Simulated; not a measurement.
# AlSiH (singlet): correlated methods under varied settings at scale of all distances = 2.399

Aim: run AlSiH (singlet) at one geometry under a spread of methods and options, and see what each costs and gives.

Program: an electronic-structure code, Gaussian basis. Level of theory: the settings change from run to run. These are calculated values, not measurements.

19 further runs of the same task are left out: 2 for a known fault of the program, 14 that didn't finish, 3 set aside as unsound or not needed.

### 1 What is computed

The geometry derives from a PBE0/def2-TZVP stationary point (not a proven minimum). All distances are scaled together.

3 atoms, charge 0, spin multiplicity 1.

Atoms are counted from 1 here; the program's logs count them from 0.

No contacts short enough for the rule that draws bonds.

Geometry (Å):

```mol
AlHSi
  3D, bonds by distance, orders not assigned

  3  0  0  0  0  0  0  0  0  0999 V2000
    0.0000    0.0000    5.0398 Si  0  0
    0.0000    0.0000   -0.6069 Al  0  0
    0.0000    0.0000   -4.4329 H   0  0
M  END
```

### 2 CCSDT on RHF/cc-pVDZ

Input file in.yaml:

```yaml
crystal:
  periodic: [false, false, false]
  atoms:
    - {symbol: Si, position_ang: [0.000000, 0.000000, 5.039830]}
    - {symbol: Al, position_ang: [0.000000, 0.000000, -0.606945]}
    - {symbol: H, position_ang: [0.000000, 0.000000, -4.432885]}
basis:
  gaussian: {orbitals: cc-pVDZ}
magnetization: {spin_polarized: false}
correlation: {method: ccsdt, electrons: outside_noble_gas, diis_vectors: 2}
scf: {omitted_lower_state_checks: [cluster_reference]}
```

Command:

```bash
$ dft run in.yaml --threads 1 --pin off --events-out ev --progress --plain --max-ram 2393MiB
```

Standard output (excerpt; [...] marks lines left out):

```text
Functional definition: HF
  name "HF"
  cite "Fock, Z. Phys. 61, 126 (1930) doi:10.1007/BF01340294"
  parent pbe
[...]
705 factors; integrals over basis functions are off by at most 1.1e-7 eV
[...]
mean field -14451.93353699 eV, -531.0987616120 hartree, gradient 2.5e-6 eV, S^2 0.000000; 7 other end points of the search recorded, 0 dependent functions left out; unrestricted orbitals would lower it
10 core orbitals not correlated: weight in the atoms' cores, before any rotation towards them, 1.000 or more for the frozen orbitals, at most 0.000 for the correlated occupied ones
reference -14451.93353699 eV, -531.0987616120 hartree; 4, 4 occupied and 27, 27 virtual orbitals, 705 factors
second order -3.17313629 eV of doubles, -0.00000000 eV of singles
cycle   1  -3.89645512 eV  change   -9.2e-1 eV  update   1.7e-1
[...]
cycle 153  -5.54987477 eV  change    5.9e-9 eV  update   8.3e-7
WARN: these amplitudes may be one of several solutions (largest doubles amplitude 0.66, level shift 0.95 eV)
WARN: in the space of 9 natural orbitals, full CI finds another state of this spin 0.740 eV below this run's state, or below the method's energy where it doesn't find this run's state
Total energy: -14457.48341177 eV, -531.3027157482 hartree
Checks for a lower state left out: cluster_reference
```

Run time: 11 s. Hardware: 1 thread of Arm Neoverse V2, shared host.

From the report: correlation -5.5499 eV; T1 0.121; largest double amplitude 0.66. The report flags that the cluster equations may have other roots.

### 3 CCSD on RHF/cc-pVTZ

Input file in.yaml:

```yaml
crystal:
  periodic: [false, false, false]
  atoms:
    - {symbol: Si, position_ang: [0.000000, 0.000000, 5.039830]}
    - {symbol: Al, position_ang: [0.000000, 0.000000, -0.606945]}
    - {symbol: H, position_ang: [0.000000, 0.000000, -4.432885]}
basis:
  gaussian: {orbitals: cc-pVTZ}
magnetization: {spin_polarized: false}
correlation: {method: ccsd, electrons: valence}
scf: {lower_state_search: full}
```

The command is unchanged.

Standard output (excerpt; [...] marks lines left out):

```text
Functional definition: HF
  name "HF"
  cite "Fock, Z. Phys. 61, 126 (1930) doi:10.1007/BF01340294"
  parent pbe
[...]
486 factors; integrals over basis functions are off by at most 1.4e-3 eV
[...]
mean field -14452.46294856 eV, -531.1182171285 hartree, gradient 2.9e-6 eV, S^2 0.000000; 12 other end points of the search recorded, 0 dependent functions left out; unrestricted orbitals would lower it
[...]
determinant -14452.46294856 eV, -531.1182171285 hartree, with singles and doubles -14458.13558877 eV, -531.3266828111 hartree
determinant -14452.37065353 eV, -531.1148253486 hartree, with singles and doubles -14458.04404165 eV, -531.3233185166 hartree
determinant -14452.37065353 eV, -531.1148253486 hartree, with singles and doubles -14458.04404275 eV, -531.3233185569 hartree
determinant -14444.77342215 eV, -530.8356322449 hartree, with no singles and doubles
[...]
determinant -14452.46294856 eV, -531.1182171285 hartree, with singles and doubles -14458.10495395 eV, -531.3255570022 hartree
determinant -14452.37065353 eV, -531.1148253486 hartree, with singles and doubles -14458.14134836 eV, -531.3268944719 hartree
determinant -14452.37065353 eV, -531.1148253486 hartree, with singles and doubles -14458.14135101 eV, -531.3268945696 hartree
unrestricted determinant -14455.65863294 eV, -531.2356563631 hartree, S^2 2.0346
10 core orbitals not correlated: weight in the atoms' cores, before any rotation towards them, 1.000 or more for the frozen orbitals, at most 0.000 for the correlated occupied ones
reference -14452.37065353 eV, -531.1148253486 hartree; 4, 4 occupied and 68, 68 virtual orbitals, 486 factors
second order -3.78513144 eV of doubles, -0.00000000 eV of singles
cycle   1  -5.77070024 eV  change   -5.4e-6 eV  update   4.1e-6
[...]
cycle   4  -5.77071730 eV  change   -4.1e-6 eV  update   2.2e-6
WARN: in the space of 8 natural orbitals, full CI finds another state of this spin 0.324 eV below this run's state, or below the method's energy where it doesn't find this run's state
Total energy: -14458.14137083 eV, -531.3268952978 hartree
```

Run time: 17 s. Hardware: 1 thread of Arm Neoverse V2, shared host.

From the report: correlation -5.7707 eV; T1 0.117; largest double amplitude 0.29. The report marks this result as in doubt.

### 4 CISD/cc-pVTZ

in.yaml, as its differences from that of step 3:

```diff
@@ -8,4 +8,3 @@
   gaussian: {orbitals: cc-pVTZ}
-magnetization: {spin_polarized: false}
-correlation: {method: ccsd, electrons: valence}
-scf: {lower_state_search: full}
+correlation: {active_space: {ras: {orbitals: [4, 0, 68], electrons: 8, max_holes: 2, max_particles: 2}, fixed_orbitals: true}}
+scf: {lower_state_search: light}
```

The command is unchanged.

Standard output (excerpt; [...] marks lines left out):

```text
Functional definition: HF
  name "HF"
  cite "Fock, Z. Phys. 61, 126 (1930) doi:10.1007/BF01340294"
  parent pbe
[...]
486 factors; integrals over basis functions are off by at most 1.4e-3 eV
[...]
mean field -14452.46294856 eV, -531.1182171285 hartree, gradient 2.9e-6 eV, S^2 0.000000; 12 other end points of the search recorded, 0 dependent functions left out
reference -14452.46294856 eV, -531.1182171285 hartree; 14, 14 occupied and 68, 68 virtual orbitals, 486 factors
state -14457.04115395 eV, -531.2864630731 hartree
Total energy: -14457.04115395 eV, -531.2864630731 hartree
```

Run time: 3.5 s. Hardware: 1 thread of Arm Neoverse V2, shared host.

From the report: 29,641 determinants.

### 5 CASCI(6,4)/def2-SVP

Input file in.yaml:

```yaml
crystal:
  periodic: [false, false, false]
  atoms:
    - {symbol: Si, position_ang: [0.000000, 0.000000, 5.039830]}
    - {symbol: Al, position_ang: [0.000000, 0.000000, -0.606945]}
    - {symbol: H, position_ang: [0.000000, 0.000000, -4.432885]}
basis:
  gaussian: {orbitals: def2-SVP}
correlation: {active_space: {window: {electrons: 6, orbitals: 4}, fixed_orbitals: true}}
```

Same command.

Standard output (excerpt; [...] marks lines left out):

```text
Functional definition: HF
  name "HF"
  cite "Fock, Z. Phys. 61, 126 (1930) doi:10.1007/BF01340294"
  parent pbe
[...]
378 factors; integrals over basis functions are off by at most 3.3e-4 eV
[...]
mean field -14446.98965156 eV, -530.9170771734 hartree, gradient 9.1e-6 eV, S^2 0.000000; 7 other end points of the search recorded, 0 dependent functions left out
reference -14446.98965156 eV, -530.9170771734 hartree; 14, 14 occupied and 27, 27 virtual orbitals, 378 factors
state -14447.17041517 eV, -530.9237201136 hartree
WARN: the results are in doubt because the space or a class takes a part of the degenerate orbitals at -0.3547 eV
Total energy: -14447.17041517 eV, -530.9237201136 hartree
In doubt: the space or a class takes a part of the degenerate orbitals at -0.3547 eV
```

Run time: 0.27 s. Hardware: 1 thread of Arm Neoverse V2, shared host.

From the report: 10 determinants; active occupations 2.00, 2.00, 1.97, 0.03. The program marks this result as in doubt; its last lines say why.

### 6 MRCISD+Q(relaxed)(4,6)/6-31G

Input file in.yaml:

```yaml
crystal:
  periodic: [false, false, false]
  atoms:
    - {symbol: Si, position_ang: [0.000000, 0.000000, 5.039830]}
    - {symbol: Al, position_ang: [0.000000, 0.000000, -0.606945]}
    - {symbol: H, position_ang: [0.000000, 0.000000, -4.432885]}
basis:
  gaussian: {orbitals: 6-31G, fitting: {mean_field: def2-universal-jkfit}}
correlation: {method: fic_mrcisd_q_relaxed, electrons: valence, active_space: {window: {electrons: 4, orbitals: 6}, states: [{multiplicity: 1, weights: [1, 1]}, {multiplicity: 3, weights: [1]}]}}
```

Same command.

Standard output:

```text
Functional definition: HF
  name "HF"
  cite "Fock, Z. Phys. 61, 126 (1930) doi:10.1007/BF01340294"
  parent pbe
  exchange = exact_x
  correlation = 0
274 factors; integrals over basis functions are off by at most 1.9e-1 eV
mean field evaluation 1: about -14448.8975 eV, gradient 1.1e1 eV
mean field evaluation 2: about -14450.4768 eV, gradient 5.2e0 eV
mean field evaluation 4: about -14450.7607 eV, gradient 2.8e-1 eV
mean field evaluation 8: about -14444.8377 eV, gradient 1.6e1 eV
mean field evaluation 16: about -14442.3436 eV, gradient 2.4e1 eV
mean field evaluation 32: about -14450.7154 eV, gradient 6.7e-2 eV
mean field evaluation 64: about -14449.7795 eV, gradient 5.9e0 eV
mean field evaluation 96: about -14450.7155 eV, gradient 3.5e-6 eV
mean field -14450.76195642 eV, -531.0557068201 hartree, gradient 2.3e-6 eV, S^2 0.000000; 11 other end points of the search recorded, 0 dependent functions left out; unrestricted orbitals would lower it
reference -14450.76195642 eV, -531.0557068201 hartree; 14, 14 occupied and 14, 14 virtual orbitals, 274 factors
state -14454.16523030 eV, -531.1807748285 hartree
state -14454.16267928 eV, -531.1806810802 hartree
contracted CI cycle   1: correlation 0.00000000 eV, 0.0000000000 hartree, residual 5.43e0 eV
contracted CI cycle   2: correlation -1.32098100 eV, -0.0485451565 hartree, residual 1.14e0 eV
contracted CI cycle   3: correlation -1.38341693 eV, -0.0508396345 hartree, residual 3.60e-1 eV
contracted CI cycle   4: correlation -1.38847074 eV, -0.0510253586 hartree, residual 1.40e-1 eV
contracted CI cycle   5: correlation -1.38909067 eV, -0.0510481406 hartree, residual 3.06e-2 eV
contracted CI cycle   6: correlation -1.38913419 eV, -0.0510497399 hartree, residual 1.39e-2 eV
contracted CI cycle   7: correlation -1.38914284 eV, -0.0510500578 hartree, residual 7.29e-3 eV
contracted CI cycle   8: correlation -1.38914990 eV, -0.0510503171 hartree, residual 9.11e-3 eV
contracted CI cycle   9: correlation -1.38915596 eV, -0.0510505400 hartree, residual 6.77e-3 eV
contracted CI cycle  10: correlation -1.38915766 eV, -0.0510506023 hartree, residual 3.54e-3 eV
contracted CI cycle  11: correlation -1.38915813 eV, -0.0510506197 hartree, residual 1.43e-3 eV
contracted CI cycle  12: correlation -1.38915825 eV, -0.0510506242 hartree, residual 8.19e-4 eV
state -14454.16523030 eV, -531.1807748285 hartree; corrected -14455.65705751 eV, -531.2355984672 hartree
contracted CI cycle   1: correlation -0.00000000 eV, -0.0000000000 hartree, residual 5.43e0 eV
contracted CI cycle   2: correlation -1.32097283 eV, -0.0485448561 hartree, residual 1.14e0 eV
contracted CI cycle   3: correlation -1.38346468 eV, -0.0508413893 hartree, residual 3.60e-1 eV
contracted CI cycle   4: correlation -1.38851561 eV, -0.0510270074 hartree, residual 1.40e-1 eV
contracted CI cycle   5: correlation -1.38914233 eV, -0.0510500389 hartree, residual 3.12e-2 eV
contracted CI cycle   6: correlation -1.38918537 eV, -0.0510516208 hartree, residual 1.47e-2 eV
contracted CI cycle   7: correlation -1.38919460 eV, -0.0510519599 hartree, residual 6.49e-3 eV
contracted CI cycle   8: correlation -1.38919919 eV, -0.0510521287 hartree, residual 7.14e-3 eV
contracted CI cycle   9: correlation -1.38920303 eV, -0.0510522696 hartree, residual 6.00e-3 eV
contracted CI cycle  10: correlation -1.38920487 eV, -0.0510523374 hartree, residual 2.76e-3 eV
contracted CI cycle  11: correlation -1.38920518 eV, -0.0510523488 hartree, residual 1.30e-3 eV
state -14454.16267928 eV, -531.1806810802 hartree; corrected -14455.65455736 eV, -531.2355065882 hartree
state -14454.35143486 eV, -531.1876177199 hartree
contracted CI cycle   1: correlation 0.00000000 eV, 0.0000000000 hartree, residual 5.48e0 eV
contracted CI cycle   2: correlation -1.34619676 eV, -0.0494718185 hartree, residual 1.15e0 eV
contracted CI cycle   3: correlation -1.40666062 eV, -0.0516938242 hartree, residual 5.07e-1 eV
contracted CI cycle   4: correlation -1.41500992 eV, -0.0520006555 hartree, residual 2.14e-1 eV
contracted CI cycle   5: correlation -1.41701646 eV, -0.0520743946 hartree, residual 7.56e-2 eV
contracted CI cycle   6: correlation -1.41721346 eV, -0.0520816339 hartree, residual 2.72e-2 eV
contracted CI cycle   7: correlation -1.41725488 eV, -0.0520831562 hartree, residual 1.63e-2 eV
contracted CI cycle   8: correlation -1.41727577 eV, -0.0520839238 hartree, residual 1.50e-2 eV
contracted CI cycle   9: correlation -1.41729294 eV, -0.0520845550 hartree, residual 1.23e-2 eV
contracted CI cycle  10: correlation -1.41729991 eV, -0.0520848111 hartree, residual 5.29e-3 eV
contracted CI cycle  11: correlation -1.41730122 eV, -0.0520848593 hartree, residual 2.86e-3 eV
contracted CI cycle  12: correlation -1.41730176 eV, -0.0520848789 hartree, residual 2.33e-3 eV
contracted CI cycle  13: correlation -1.41730211 eV, -0.0520848919 hartree, residual 1.74e-3 eV
contracted CI cycle  14: correlation -1.41730227 eV, -0.0520848978 hartree, residual 9.56e-4 eV
state -14454.35143486 eV, -531.1876177199 hartree; corrected -14455.87649488 eV, -531.2436626419 hartree
state -14454.18169824 eV, -531.1813800142 hartree
state -14454.17676280 eV, -531.1811986402 hartree
contracted CI cycle   1: correlation 0.00000000 eV, 0.0000000000 hartree, residual 5.43e0 eV
contracted CI cycle   2: correlation -1.32153104 eV, -0.0485653699 hartree, residual 1.16e0 eV
contracted CI cycle   3: correlation -1.38396126 eV, -0.0508596383 hartree, residual 2.96e-1 eV
contracted CI cycle   4: correlation -1.38790376 eV, -0.0510045222 hartree, residual 1.04e-1 eV
contracted CI cycle   5: correlation -1.38823661 eV, -0.0510167543 hartree, residual 2.84e-2 eV
contracted CI cycle   6: correlation -1.38827877 eV, -0.0510183037 hartree, residual 9.00e-3 eV
contracted CI cycle   7: correlation -1.38828326 eV, -0.0510184690 hartree, residual 4.65e-3 eV
contracted CI cycle   8: correlation -1.38828480 eV, -0.0510185254 hartree, residual 3.44e-3 eV
contracted CI cycle   9: correlation -1.38828590 eV, -0.0510185659 hartree, residual 2.15e-3 eV
contracted CI cycle  10: correlation -1.38828608 eV, -0.0510185723 hartree, residual 9.29e-4 eV
contracted CI cycle  11: correlation -1.38828611 eV, -0.0510185736 hartree, residual 3.88e-4 eV
state -14454.18169824 eV, -531.1813800142 hartree; corrected -14455.67239608 eV, -531.2361621491 hartree
contracted CI cycle   1: correlation 0.00000000 eV, 0.0000000000 hartree, residual 5.43e0 eV
contracted CI cycle   2: correlation -1.32103815 eV, -0.0485472567 hartree, residual 1.16e0 eV
contracted CI cycle   3: correlation -1.38349497 eV, -0.0508425023 hartree, residual 2.97e-1 eV
contracted CI cycle   4: correlation -1.38744231 eV, -0.0509875643 hartree, residual 1.05e-1 eV
contracted CI cycle   5: correlation -1.38777441 eV, -0.0509997690 hartree, residual 2.83e-2 eV
contracted CI cycle   6: correlation -1.38781098 eV, -0.0510011129 hartree, residual 1.15e-2 eV
contracted CI cycle   7: correlation -1.38781498 eV, -0.0510012599 hartree, residual 5.55e-3 eV
contracted CI cycle   8: correlation -1.38781627 eV, -0.0510013073 hartree, residual 2.17e-3 eV
contracted CI cycle   9: correlation -1.38781644 eV, -0.0510013136 hartree, residual 1.15e-3 eV
contracted CI cycle   1: correlation 0.00000000 eV, 0.0000000000 hartree, residual 5.43e0 eV
contracted CI cycle   2: correlation -1.32103815 eV, -0.0485472567 hartree, residual 1.16e0 eV
contracted CI cycle   3: correlation -1.38349566 eV, -0.0508425276 hartree, residual 2.97e-1 eV
contracted CI cycle   4: correlation -1.38744195 eV, -0.0509875513 hartree, residual 1.05e-1 eV
contracted CI cycle   5: correlation -1.38777369 eV, -0.0509997423 hartree, residual 2.86e-2 eV
contracted CI cycle   6: correlation -1.38780744 eV, -0.0510009829 hartree, residual 1.47e-2 eV
contracted CI cycle   7: correlation -1.38781494 eV, -0.0510012585 hartree, residual 5.64e-3 eV
contracted CI cycle   8: correlation -1.38781630 eV, -0.0510013085 hartree, residual 1.99e-3 eV
contracted CI cycle   9: correlation -1.38781647 eV, -0.0510013147 hartree, residual 1.01e-3 eV
state -14454.17676280 eV, -531.1811986402 hartree; corrected -14455.66679806 eV, -531.2359564258 hartree
state -14454.18285851 eV, -531.1814226530 hartree
contracted CI cycle   1: correlation 0.00000000 eV, 0.0000000000 hartree, residual 5.43e0 eV
contracted CI cycle   2: correlation -1.32202450 eV, -0.0485835044 hartree, residual 1.16e0 eV
contracted CI cycle   3: correlation -1.38449757 eV, -0.0508793472 hartree, residual 2.98e-1 eV
contracted CI cycle   4: correlation -1.38846965 eV, -0.0510253185 hartree, residual 1.07e-1 eV
contracted CI cycle   5: correlation -1.38882684 eV, -0.0510384451 hartree, residual 2.97e-2 eV
contracted CI cycle   6: correlation -1.38887339 eV, -0.0510401557 hartree, residual 1.58e-2 eV
contracted CI cycle   7: correlation -1.38888438 eV, -0.0510405596 hartree, residual 8.92e-3 eV
contracted CI cycle   8: correlation -1.38889246 eV, -0.0510408563 hartree, residual 7.37e-3 eV
contracted CI cycle   9: correlation -1.38889624 eV, -0.0510409954 hartree, residual 5.60e-3 eV
contracted CI cycle  10: correlation -1.38889747 eV, -0.0510410405 hartree, residual 3.25e-3 eV
contracted CI cycle  11: correlation -1.38889784 eV, -0.0510410540 hartree, residual 1.33e-3 eV
state -14454.18285851 eV, -531.1814226530 hartree; corrected -14455.67445157 eV, -531.2362376870 hartree
state -14454.16523030 eV, -531.1807748285 hartree; corrected -14455.65705751 eV, -531.2355984672 hartree
state -14454.16267928 eV, -531.1806810802 hartree; corrected -14455.65455736 eV, -531.2355065882 hartree
state -14454.35143486 eV, -531.1876177199 hartree; corrected -14455.87649488 eV, -531.2436626419 hartree
the orbitals are reached from a further start. From the first start the search ends at -14454.18043985 eV, -531.1813337691 hartree
Total energy: -14455.72936992 eV, -531.2382558991 hartree
```

Run time: 4.4 s. Hardware: 1 thread of Arm Neoverse V2, shared host.

From the report: 225 determinants; active occupations (of the averaged states) 1.05, 1.00, 1.00, 0.37, 0.33, 0.24.

(Part 1 of 2 ends here.)
